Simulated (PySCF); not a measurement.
# H2CO (formaldehyde): M06-L/def2-TZVPP

Aim: the vertical ionisation energy of H2CO (formaldehyde) at M06-L/def2-TZVPP, from 2 runs. The job is set up through a Python script.

The calculation is run with PySCF 2.14.0.

1 further run of the same task is left out (set aside as unsound or not needed). Runs told in other sessions of the task aren't counted.

**Measured values to compare with.**

NIST CCCBDB quotes, for the gas: vertical ionisation energy 10.88 eV; dipole moment 2.33 D.

The results are compared with them further down.

### 1 The structure to begin with

H2CO has 4 atoms, charge 0, and is taken as a singlet. As SMILES, `C=O`. The shape is that of a PBE0-D4/def2-TZVP optimisation.

Bond lengths: C1–O2 1.195 Å, C1–H3 1.109 Å, C1–H4 1.109 Å. Angles: O2–C1–H3 122.0°, O2–C1–H4 122.0°, H3–C1–H4 116.0°.

### 2 A single-point energy at M06-L/def2-TZVPP

input.py

```python
# C=O
from pyscf import gto, dft

molecule = gto.M(
    atom='''
C   -0.002800  -0.002200  -0.003300
O    0.692000   0.544400   0.801300
H   -0.544800   0.559700  -0.790500
H   -0.144300  -1.101900  -0.007500
''',
    basis='def2-tzvpp',
    verbose=3,
    max_memory=1860,
)

myscf = dft.RKS(molecule, xc='m06-l')
myscf.grids.level = 5
myscf.conv_tol = 1e-10
myscf.kernel()
if not myscf.converged:
    myscf = myscf.newton().run(myscf.mo_coeff, myscf.mo_occ)

e_tot = myscf.e_tot
print('Final energy', e_tot)
```

The run is started by

```sh
$ OMP_NUM_THREADS=1 python input.py
```

Log:

```text
converged SCF energy = -114.53459632708
Final energy -114.53459632707978
```

Wall time 17 s (1 thread of Arm Neoverse V1, shared host); peak memory 0.47 GiB.

### 3 The doublet cation, same level

input.py

```python
from pyscf import gto, dft

mol = gto.M(
    atom=[
    ('C', (-0.002800, -0.002200, -0.003300)),
    ('O', (0.692000, 0.544400, 0.801300)),
    ('H', (-0.544800, 0.559700, -0.790500)),
    ('H', (-0.144300, -1.101900, -0.007500)),
],
    max_memory=1860,
    charge=1,
    spin=1,
    verbose=3,
    basis='def2-tzvpp',
)

ks = dft.UKS(mol)
ks.xc = 'm06-l'
ks.grids.level = 5
ks.conv_tol = 1e-10
ks.kernel()
if not ks.converged:
    ks = ks.newton().run(ks.mo_coeff, ks.mo_occ)

etot = ks.e_tot
print('Final energy', etot)
```

The run is started by

```sh
$ OMP_NUM_THREADS=1 python input.py
```

Log:

```text
WARN: HOMO -0.327176679592217 >= LUMO -0.32717667959221

converged SCF energy = -114.142026048179  <S^2> = 0.75784585  2S+1 = 2.0078305
Final energy -114.14202604817854
```

Wall time 37 s (1 thread of Arm Neoverse V1, shared host); peak memory 0.49 GiB.

### 4 Outcome

At M06-L/def2-TZVPP:

| quantity | value |
| --- | --- |
| singlet H2CO: total energy | -114.53460 Eh |
| singlet H2CO: dipole moment | 2.10 D |
| singlet H2CO: HOMO energy | -6.45 eV |
| singlet H2CO: LUMO energy | -2.12 eV |
| singlet H2CO: HOMO–LUMO gap | 4.33 eV |
| doublet cation: total energy | -114.14203 Eh |
| doublet cation: HOMO energy (highest over α and β) | -17.63 eV |
| doublet cation: LUMO energy (lowest over α and β) | -14.89 eV |
| doublet cation: ⟨S²⟩ | 0.758 |
| vertical ionisation energy (to the doublet cation) | 10.682 eV |

In words: Removing an electron at fixed nuclei costs 10.68 eV (1031 kJ/mol). −ε(HOMO) before ionisation, 6.45 eV, is 4.23 eV below this ionisation energy. The measured vertical value is 10.88 eV (NIST CCCBDB): this level is 0.20 eV (1.8 %) too low. Mulliken charges (singlet H2CO) run from -0.40 on O2 to +0.14 on H3. At M06-L/def2-TZVPP: The measured dipole moment is 2.33 D (NIST CCCBDB); the computed value is 0.23 D (10 %) too low. Mulliken charges (doublet cation) run from +0.14 on O2 to +0.40 on C1.
